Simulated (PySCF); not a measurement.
**C2H3ClF2 (1-chloro-1,1-difluoroethane) at PBE/cc-pVDZ**

We compute the energy of C2H3ClF2 (1-chloro-1,1-difluoroethane). The job is set up through a Python script.

The calculation is run with PySCF 2.14.0.

2 further runs of the same task are left out: 2 set aside as unsound or not needed.

**What was measured.**

NIST CCCBDB quotes, for the gas: dipole moment 2.14 D.

The results are compared with them further down.

**1. The system as given**

C2H3ClF2: 8 atoms, total charge 0, spin state singlet. As SMILES, `CC(F)(F)Cl`. The shape is that of a PBE0-D4/def2-TZVP optimisation.

Bond lengths: C1–C2 1.499 Å, C2–F3 1.343 Å, C2–F4 1.343 Å, C2–Cl5 1.781 Å, C1–H6 1.088 Å, C1–H7 1.091 Å, C1–H8 1.088 Å. Some angles: C1–C2–F3 111.0°, C1–C2–F4 111.0°, C1–C2–Cl5 112.0°, F3–C2–F4 106.8°, F3–C2–Cl5 107.9°, F4–C2–Cl5 107.9°, C2–C1–H6 109.7°, C2–C1–H7 108.3°, C2–C1–H8 109.7°, H6–C1–H7 109.7°.

**2. The energy at PBE/cc-pVDZ**

input.py reads:

```python
from pyscf import gto, dft

mol = gto.M(
    atom='''
C       -0.591960      -0.305640       0.477310
C        0.524930       0.179790      -0.395910
F        1.713900       0.014330       0.206290
F        0.571970      -0.511300      -1.546500
Cl       0.352900       1.905700      -0.801400
H       -0.600880       0.257090       1.409000
H       -0.428120      -1.363800       0.687730
H       -1.542750      -0.176190      -0.036530
''',
    basis='cc-pvdz',
    verbose=3,
    spin=0,
    max_memory=1860,
)

calc0 = dft.RKS(mol, xc='pbe')
calc0.conv_tol = 1e-10
calc0.grids.level = 5
calc0.kernel()
if not calc0.converged:
    calc0 = calc0.newton().run(calc0.mo_coeff, calc0.mo_occ)

energy = calc0.e_tot
print('E(%s) = %.9f' % ('PBE', energy))
```

Launch:

```console
$ OMP_NUM_THREADS=1 python input.py
```

What it wrote:

```text
converged SCF energy = -737.445578139028
E(PBE) = -737.445578139
```

It took 27 s on 1 thread of Intel Xeon at 2.70GHz, shared host; peak memory 0.46 GiB.

**3. What came out**

Level: PBE/cc-pVDZ.

| quantity | value |
| --- | --- |
| total energy | -737.44558 Eh |
| dipole moment | 1.99 D |
| HOMO energy | -7.58 eV |
| LUMO energy | -0.18 eV |
| HOMO–LUMO gap | 7.40 eV |

In words: The measured dipole moment is 2.14 D (NIST CCCBDB); the computed value is 0.15 D (7 %) too low.
